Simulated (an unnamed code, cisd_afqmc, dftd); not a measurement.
System: AlF$_{3}$, charge 0, singlet. AlF3 (SMILES [F][Al]([F])[F]).
B3LYP-D3(BJ)/def2-TZVP minimum from the unnamed code:
```
Al
F 1 1.6342
F 1 1.6342 2 120.00
F 1 1.6342 2 120.00 3 -180.00
```
Charge 0, spin multiplicity 1.

Property: enthalpy of formation at 298 K (by atomisation, with harmonic B3LYP-D3(BJ) thermal terms and the atoms' measured values of the G2/97 table; no spin-orbit terms), in kcal/mol. Open shells are spin-unrestricted; no spin-orbit coupling. Cores are frozen in correlated methods. Rows without X2C or -DK are non-relativistic. The Monte Carlo rows (phaseless AFQMC, CISD trial, step 0.005/hartree) carry one-sigma bars that omit the constraint's bias. Outlying blocks are dropped, and bars are widened where a walk drifts. Over all cases where full CI ran beside it in this data, AFQMC minus full CI had a median of +0.1 mEh and passed +0.4 mEh in a tenth of the cases. CBS(X,Y): correlation extrapolated as X^-3, Hartree-Fock from the larger set (Q,5: extrapolated as (X+1)exp(-9√X)). A bracket is a step between two methods taken in the basis named. Functionals run without relativity, which enters their misses. Double hybrids freeze cores in their MP2 part. '+ core + X2C': CCSD(T) terms for core correlation (cc-pwCVTZ, 1s frozen past Ne) and scalar relativity (cc-pVTZ-DK). For partners of very few electrons the exact lower level stands in for a higher one.

Measured: -289.0 kcal/mol, -1209.2 kJ/mol (G2/97 table in ASE (Curtiss et al.)); atomic spin-orbit terms, which the calculations lack, would raise the computed values.

```
level                                                                                        program  enthalpy of formation at 298 K (kcal/mol)  error against that value
------------------------------------------------------------------------------------  --------------  -----------------------------------------  ------------------------
HF/CBS(cc-pV(Q+d)Z,cc-pV(5+d)Z)                                                              unnamed                                     -184.7                     104.3
r2SCAN-D3(BJ)/def2-TZVPD                                                             unnamed + dftd3                                     -286.4                       2.6
r2SCAN/def2-TZVPD                                                                            unnamed                                     -286.2                       2.8
B3LYP-D3(BJ)/def2-TZVPD                                                              unnamed + dftd3                                     -278.3                      10.7
B2PLYP-D3(BJ)/def2-TZVPD                                                             unnamed + dftd3                                     -283.9                       5.1
B2GP-PLYP-D4/def2-TZVPD                                                              unnamed + dftd4                                     -284.4                       4.6
MP2/cc-pV(T+d)Z                                                                              unnamed                                     -302.3                     -13.3
MP2/cc-pV(5+d)Z                                                                              unnamed                                     -317.0                     -28.0
MP2/CBS(cc-pV(T+d)Z,cc-pV(Q+d)Z)                                                             unnamed                                     -318.9                     -29.9
CCSD(T)/cc-pV(T+d)Z                                                                          unnamed                                     -275.7                      13.3
CCSD(T)/cc-pV(Q+d)Z                                                                          unnamed                                     -288.2                       0.8
CCSDT(Q)/cc-pV(D+d)Z                                                                         unnamed                                     -242.1                      46.9
AFQMC/CISD/cc-pV(T+d)Z                                                                    cisd_afqmc                               -276.5 ± 0.4                      12.5
CCSD(T)/CBS(cc-pV(Q+d)Z,cc-pV(5+d)Z) + [CCSDT(Q) - CCSD(T)]/cc-pV(D+d)Z + core + X2C         unnamed                                     -292.2                      -3.2
```

The highest level lies far from the tabulated value, which was not checked at its source: another state or conformer, missing terms or a fault of the table are possible.
